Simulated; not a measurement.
**SiNH₅ (singlet): wave-function methods side by side at distance N1–H4 along a hydrogen transfer = 1.528 Å, cc-pVDZ**

Aim: climb from Hartree-Fock through coupled cluster and multireference methods for SiNH₅ (singlet) at one geometry and basis, and see what each rung misses.

Program: an electronic-structure code, Gaussian basis. Level of theory: cc-pVDZ, core rule «outside noble gas», up to 6 orbitals frozen. These are calculated values, not measurements.

To be run: UHF; CCSD(T) on RHF; CCSD(T) on UHF; BCCD(T) on RHF; CISD; CCSDT(Q) on RHF; CASSCF and MRCISD+Q, 2 electrons in 2 orbitals; CASSCF and NEVPT2, 2 electrons in 2 orbitals; CASSCF and MRCISD+Q, 8 electrons in 8 orbitals; CASSCF and NEVPT2, 8 electrons in 8 orbitals.

7 further runs of the same task are left out: 1 for a mislabelled method, 3 that didn't finish, 3 set aside as unsound or not needed.

## Step 1: What is computed

The geometry derives from fragments relaxed apart (PBE0/def2-TZVP) and kept rigid, so it is no stationary point. A hydrogen atom is moved between rigid fragments.

7 atoms, charge 0, spin multiplicity 1.

Atoms are counted from 1 here; the program's logs count them from 0.

Bond lengths: N1–H2 1.012 Å, N1–H3 1.012 Å, H4–Si5 1.646 Å, Si5–H6 1.526 Å, Si5–H7 1.526 Å. Angles: H2–N1–H3 107.1°, H4–Si5–H6 113.7°, H4–Si5–H7 113.7°, H6–Si5–H7 91.2°.

In the tables R marks a restricted determinant and U an unrestricted one; 'frontier' is the active space of 8 electrons in 8 orbitals; 'pair' is the active space of 2 electrons in 2 orbitals; energies count from the table's Hartree-Fock row.

## Step 2: UHF

Input file in.yaml:

```yaml
crystal:
  periodic: [false, false, false]
  atoms:
    - {symbol: N, position_ang: [-2.073261, 0.025300, -0.018825]}
    - {symbol: H, position_ang: [-2.370540, 0.993134, -0.018825]}
    - {symbol: H, position_ang: [-2.370540, -0.376999, 0.861435]}
    - {symbol: H, position_ang: [-0.545261, 0.025300, -0.018825]}
    - {symbol: Si, position_ang: [1.100739, 0.025300, -0.018825]}
    - {symbol: H, position_ang: [1.712920, -0.848984, 1.071187]}
    - {symbol: H, position_ang: [1.712920, -0.848984, -1.108837]}
basis:
  gaussian: {orbitals: cc-pVDZ}
magnetization: {spin_polarized: true, initial_magnetization: 0}
hamiltonian: {xc: hf}
output: {orbitals: {seedname: orbitals}}
```

Launch:

```console
dft run in.yaml --threads 1 --pin off --events-out ev --progress --plain --max-ram 2393MiB
```

What it wrote:

```text
Functional definition: HF
  name "HF"
  cite "Fock, Z. Phys. 61, 126 (1930) doi:10.1007/BF01340294"
  parent pbe
  exchange = exact_x
  correlation = 0
538 factors; integrals over basis functions are off by at most 1.4e-3 eV
mean field evaluation 1: about -9413.5423 eV, gradient 2.6e1 eV
mean field evaluation 2: about -9413.5431 eV, gradient 2.6e1 eV
mean field evaluation 4: about -9417.6537 eV, gradient 2.4e0 eV
mean field evaluation 8: about -9417.8278 eV, gradient 2.0e-1 eV
mean field evaluation 16: about -9419.3441 eV, gradient 6.7e-1 eV
mean field evaluation 32: about -9419.3620 eV, gradient 2.1e-2 eV
mean field evaluation 64: about -9413.5204 eV, gradient 5.1e0 eV
mean field -9419.36200373 eV, -346.1551689643 hartree, gradient 2.3e-5 eV, S^2 0.955462; 3 other end points of the search recorded, 0 dependent functions left out
reference -9419.36200373 eV, -346.1551689643 hartree; 13, 13 occupied and 44, 44 virtual orbitals, 538 factors
Total energy: -9419.36200373 eV, -346.1551689643 hartree
```

Wall time 0.75 s (1 thread of Intel Xeon 6975P-C, shared host).

From the report: ⟨S²⟩ of the determinant 0.955 (pure singlet: 0.00). The determinant is far from a pure spin state, so its energy mixes those of several spin states (harmless only where they are near-degenerate, as at dissociation).

The unrestricted solution breaks the spin symmetry, so the restricted determinant is unstable here.

## Step 3: CCSD(T) on RHF

in.yaml, as its differences from that of step 2:

```diff
@@ -12,4 +12,4 @@
   gaussian: {orbitals: cc-pVDZ}
-magnetization: {spin_polarized: true, initial_magnetization: 0}
-hamiltonian: {xc: hf}
-output: {orbitals: {seedname: orbitals}}
+magnetization: {spin_polarized: false}
+correlation: {method: ccsd_t, electrons: outside_noble_gas}
+output: {forces: true}
```

Same command.

What it wrote, cut to the lines that bear on the results:

```text
Functional definition: HF
  name "HF"
  cite "Fock, Z. Phys. 61, 126 (1930) doi:10.1007/BF01340294"
  parent pbe
[...]
538 factors; integrals over basis functions are off by at most 1.4e-3 eV
[...]
mean field -9417.82935575 eV, -346.0988451898 hartree, gradient 4.2e-6 eV, S^2 0.000000; 1 other end points of the search recorded, 0 dependent functions left out; unrestricted orbitals would lower it
[...]
unrestricted determinant -9419.36200373 eV, -346.1551689643 hartree, S^2 0.9555
6 core orbitals not correlated: weight in the atoms' cores, before any rotation towards them, 1.000 or more for the frozen orbitals, at most 0.000 for the correlated occupied ones
reference -9417.82935575 eV, -346.0988451898 hartree; 7, 7 occupied and 44, 44 virtual orbitals, 538 factors
second order -8.44531224 eV of doubles, -0.00000000 eV of singles
cycle   1  -9.03474412 eV  change   -5.9e-1 eV  update   1.1e-1
[...]
cycle  17  -9.64068076 eV  change   -9.3e-7 eV  update   1.3e-6
perturbative correction -0.43890634 eV, -0.0161295104 hartree
[...]
Total energy: -9427.90894285 eV, -346.4692631835 hartree
Atom 0 at    -2.073261     0.025300    -0.018825 Å, force     1.091739    -1.553034    -1.803184 eV/Å
Atom 1 at    -2.370540     0.993134    -0.018825 Å, force     0.282037     1.100781     0.438644 eV/Å
Atom 2 at    -2.370540    -0.376999     0.861435 Å, force     0.057975    -0.104484     1.087413 eV/Å
Atom 3 at    -0.545261     0.025300    -0.018825 Å, force    -1.603775     0.625838     0.213350 eV/Å
Atom 4 at     1.100739     0.025300    -0.018825 Å, force     0.734848    -0.560683     0.025951 eV/Å
Atom 5 at     1.712920    -0.848984     1.071187 Å, force    -0.259904     0.266879     0.219906 eV/Å
Atom 6 at     1.712920    -0.848984    -1.108837 Å, force    -0.302920     0.224703    -0.182080 eV/Å
Dipole moment:    -0.113017     0.218729     0.251923 e Å
```

Wall time 2.8 s (1 thread of Intel Xeon 6975P-C, shared host).

From the report: correlation -10.0796 eV; T1 0.031; largest double amplitude 0.26.

## Step 4: CCSD(T) on UHF

in.yaml, as its differences from that of step 3:

```diff
@@ -12,3 +12,3 @@
   gaussian: {orbitals: cc-pVDZ}
-magnetization: {spin_polarized: false}
+magnetization: {spin_polarized: true, initial_magnetization: 0}
 correlation: {method: ccsd_t, electrons: outside_noble_gas}
```

The command is unchanged.

What it wrote, cut to the lines that bear on the results:

```text
Functional definition: HF
  name "HF"
  cite "Fock, Z. Phys. 61, 126 (1930) doi:10.1007/BF01340294"
  parent pbe
[...]
538 factors; integrals over basis functions are off by at most 1.4e-3 eV
[...]
mean field -9419.36200373 eV, -346.1551689644 hartree, gradient 1.6e-6 eV, S^2 0.955462; 7 other end points of the search recorded, 0 dependent functions left out
determinant -9419.36200373 eV, -346.1551689644 hartree, with singles and doubles -9427.57628061 eV, -346.4570380715 hartree
determinant -9417.82935575 eV, -346.0988451898 hartree, with singles and doubles -9427.46482023 eV, -346.4529419783 hartree
6 core orbitals not correlated: weight in the atoms' cores, before any rotation towards them, 1.000 or more for the frozen orbitals, at most 0.000 for the correlated occupied ones
reference -9419.36200373 eV, -346.1551689644 hartree; 7, 7 occupied and 44, 44 virtual orbitals, 538 factors
second order -6.92774685 eV of doubles, -0.00000000 eV of singles
cycle   1  -8.21597265 eV  change   -1.7e-3 eV  update   6.4e-3
[...]
cycle  17  -8.23583525 eV  change    2.4e-6 eV  update   9.2e-7
perturbative correction -0.21540801 eV, -0.0079160982 hartree
[...]
Total energy: -9427.81324699 eV, -346.4657464255 hartree
Atom 0 at    -2.073261     0.025300    -0.018825 Å, force     0.897103    -1.381275    -1.723298 eV/Å
Atom 1 at    -2.370540     0.993134    -0.018825 Å, force     0.158548     1.081068     0.411239 eV/Å
Atom 2 at    -2.370540    -0.376999     0.861435 Å, force     0.004587    -0.105489     1.085825 eV/Å
Atom 3 at    -0.545261     0.025300    -0.018825 Å, force    -1.012268     0.437775     0.144503 eV/Å
Atom 4 at     1.100739     0.025300    -0.018825 Å, force     0.604895    -0.759497     0.052903 eV/Å
Atom 5 at     1.712920    -0.848984     1.071187 Å, force    -0.304058     0.376937     0.255609 eV/Å
Atom 6 at     1.712920    -0.848984    -1.108837 Å, force    -0.348807     0.350480    -0.226781 eV/Å
Dipole moment:    -0.174881     0.225257     0.246947 e Å
```

Run time: 11 s. Hardware: 1 thread of Intel Xeon 6975P-C, shared host; peak memory 0.26 GiB.

From the report: ⟨S²⟩ of the determinant 0.955 (pure singlet: 0.00); correlation -8.4512 eV; T1 0.034; largest double amplitude 0.05. The determinant is far from a pure spin state, so its energy mixes those of several spin states (harmless only where they are near-degenerate, as at dissociation).

## Step 5: BCCD(T) on RHF

in.yaml, as its differences from that of step 4:

```diff
@@ -12,4 +12,3 @@
   gaussian: {orbitals: cc-pVDZ}
-magnetization: {spin_polarized: true, initial_magnetization: 0}
-correlation: {method: ccsd_t, electrons: outside_noble_gas}
-output: {forces: true}
+magnetization: {spin_polarized: false}
+correlation: {method: bccd_t, electrons: outside_noble_gas}
```

Launched as before.

What it wrote, cut to the lines that bear on the results:

```text
Functional definition: HF
  name "HF"
  cite "Fock, Z. Phys. 61, 126 (1930) doi:10.1007/BF01340294"
  parent pbe
[...]
538 factors; integrals over basis functions are off by at most 1.4e-3 eV
[...]
mean field -9417.82935575 eV, -346.0988451898 hartree, gradient 4.2e-6 eV, S^2 0.000000; 1 other end points of the search recorded, 0 dependent functions left out; unrestricted orbitals would lower it
[...]
unrestricted determinant -9419.36200373 eV, -346.1551689643 hartree, S^2 0.9555
6 core orbitals not correlated: weight in the atoms' cores, before any rotation towards them, 1.000 or more for the frozen orbitals, at most 0.000 for the correlated occupied ones
reference -9417.82935575 eV, -346.0988451898 hartree; 7, 7 occupied and 44, 44 virtual orbitals, 538 factors
second order -8.44531224 eV of doubles, -0.00000000 eV of singles
cycle   1  -9.06005005 eV  change   -6.1e-1 eV  update   1.1e-1
[...]
cycle  15  -9.60733168 eV  change    4.3e-6 eV  update   1.0e-5
perturbative correction -0.47149817 eV, -0.0173272382 hartree
Total energy: -9427.90818560 eV, -346.4692353550 hartree
```

Wall time 1.4 s (1 thread of Intel Xeon 6975P-C, shared host).

From the report: correlation -10.0788 eV; largest double amplitude 0.26.

## Step 6: CISD

in.yaml, as its differences from that of step 5:

```diff
@@ -12,3 +12,2 @@
   gaussian: {orbitals: cc-pVDZ}
-magnetization: {spin_polarized: false}
-correlation: {method: bccd_t, electrons: outside_noble_gas}
+correlation: {active_space: {ras: {orbitals: [7, 0, 44], electrons: 14, max_holes: 2, max_particles: 2}, fixed_orbitals: true}}
```

Launched as before.

What it wrote:

```text
Functional definition: HF
  name "HF"
  cite "Fock, Z. Phys. 61, 126 (1930) doi:10.1007/BF01340294"
  parent pbe
  exchange = exact_x
  correlation = 0
538 factors; integrals over basis functions are off by at most 1.4e-3 eV
mean field evaluation 1: about -9413.5423 eV, gradient 3.7e1 eV
mean field evaluation 2: about -9413.5431 eV, gradient 3.7e1 eV
mean field evaluation 4: about -9417.6537 eV, gradient 3.4e0 eV
mean field evaluation 8: about -9417.8278 eV, gradient 2.8e-1 eV
mean field evaluation 16: about -9417.8237 eV, gradient 6.8e-1 eV
mean field -9417.82935575 eV, -346.0988451898 hartree, gradient 4.2e-6 eV, S^2 0.000000; 1 other end points of the search recorded, 0 dependent functions left out
reference -9417.82935575 eV, -346.0988451898 hartree; 13, 13 occupied and 44, 44 virtual orbitals, 538 factors
state -9426.30904335 eV, -346.4104679613 hartree
Total energy: -9426.30904335 eV, -346.4104679613 hartree
```

Run time: 2.4 s. Hardware: 1 thread of Intel Xeon 6975P-C, shared host.

From the report: 135,213 determinants.

## Step 7: CCSDT(Q) on RHF

in.yaml, as its differences from that of step 6:

```diff
@@ -12,2 +12,3 @@
   gaussian: {orbitals: cc-pVDZ}
-correlation: {active_space: {ras: {orbitals: [7, 0, 44], electrons: 14, max_holes: 2, max_particles: 2}, fixed_orbitals: true}}
+magnetization: {spin_polarized: false}
+correlation: {method: ccsdt_q, electrons: outside_noble_gas}
```

Launched as before.

What it wrote, cut to the lines that bear on the results:

```text
Functional definition: HF
  name "HF"
  cite "Fock, Z. Phys. 61, 126 (1930) doi:10.1007/BF01340294"
  parent pbe
[...]
1095 factors; integrals over basis functions are off by at most 2.0e-7 eV
[...]
mean field -9417.82939798 eV, -346.0988467418 hartree, gradient 4.3e-6 eV, S^2 0.000000; 1 other end points of the search recorded, 0 dependent functions left out; unrestricted orbitals would lower it
[...]
unrestricted determinant -9419.36205293 eV, -346.1551707724 hartree, S^2 0.9555
6 core orbitals not correlated: weight in the atoms' cores, before any rotation towards them, 1.000 or more for the frozen orbitals, at most 0.000 for the correlated occupied ones
reference -9417.82939798 eV, -346.0988467418 hartree; 7, 7 occupied and 44, 44 virtual orbitals, 1095 factors
second order -8.44536630 eV of doubles, -0.00000000 eV of singles
cycle   1  -9.03473542 eV  change   -5.9e-1 eV  update   1.2e-1
[...]
cycle  25  -10.14458246 eV  change    3.7e-7 eV  update   4.4e-7
perturbative correction -0.05414563 eV, -0.0019898151 hartree
Total energy: -9428.02812607 eV, -346.4736430859 hartree
```

Run time: 44 s. Hardware: 1 thread of Intel Xeon 6975P-C, shared host; peak memory 0.68 GiB.

From the report: correlation -10.1987 eV; T1 0.042; largest double amplitude 0.38.

(Continued in part 2 of 2.)
